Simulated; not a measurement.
EuO:
```
EuO
1.0
    0.00000     2.48407     2.48407
    2.48407     0.00000     2.48407
    2.48407     2.48407     0.00000
Eu O
1 1
Direct
  0.00000   0.00000   0.00000
  0.50000   0.50000   0.50000
```
Starting moments (μB, in the order of the atoms Eu O): 7.0 -0.1.

Relaxed with PBEsol. Special points in fractions of this cell's reciprocal vectors: Γ (0.000, 0.000, 0.000); X (0.500, 0.000, 0.500); U (0.625, 0.250, 0.625); K (0.375, 0.375, 0.750); L (0.500, 0.500, 0.500); W (0.500, 0.250, 0.750).

Q: List the band energies nearest the Fermi level at these points for DFT-PBEsol with PAW potentials.

A: In eV from the Fermi level; about four levels below and three above (degenerate sets whole), none deeper than 8.9 eV; … stands for higher levels left out; points with the same levels are listed once.

| k | below | above |
|---|---|---|
| Γ ↑ | -0.76 -0.26 -0.26 -0.26 | 0.08 0.12 0.12 0.12 |
| X ↑ | -0.41 -0.41 -0.32 -0.01 -0.01 | 3.96 6.18 … |
| U ↑ | -0.41 -0.38 -0.31 -0.18 | 0.74 4.08 5.02 |
| L ↑ | -0.31 -0.31 -0.29 -0.25 | 2.46 4.72 4.72 |
| W ↑ | -0.44 -0.44 -0.32 -0.31 -0.29 | 1.98 1.98 4.80 |
| Γ ↓ | -4.02 -4.02 -4.02 | 1.14 2.70 2.70 2.70 |
| X ↓ | -3.85 -3.85 -3.77 -0.62 | 3.97 4.03 4.18 4.18 |
| U ↓ | -4.81 -4.50 -3.92 | 1.00 3.59 3.95 |
| L ↓ | -6.22 -5.30 -5.30 | 3.25 3.50 3.90 3.90 |
| W ↓ | -5.24 -3.97 -3.97 | 2.21 2.21 4.10 4.10 |

Space group Fm-3m (rock salt). Symmetry was held in the PBEsol relaxation. The final state is ferromagnetic, chosen from 3 collinear starts compared on coarse meshes (ties went to the first, and starts can fall back to one state), not a proven ground state. Textbook magnetic order: ferromagnetic. The 4f shell is in the valence, and the state reached may lie above the lowest one. No Hubbard U is applied. The measured gap is 1.12 eV (compiled measured gap; kind and temperature not stated; temperature not stated; sources disagree; as given in Manish Kothakonda, Aaron D. Kaplan, Eric B. Isaacs et al., ACS Materials Au (2022), arXiv:2208.02841), which this level misses. Scalar-relativistic: spin–orbit coupling is off unless named, which matters more the heavier the elements.

Potentials: the later of the program's two PAW sets.
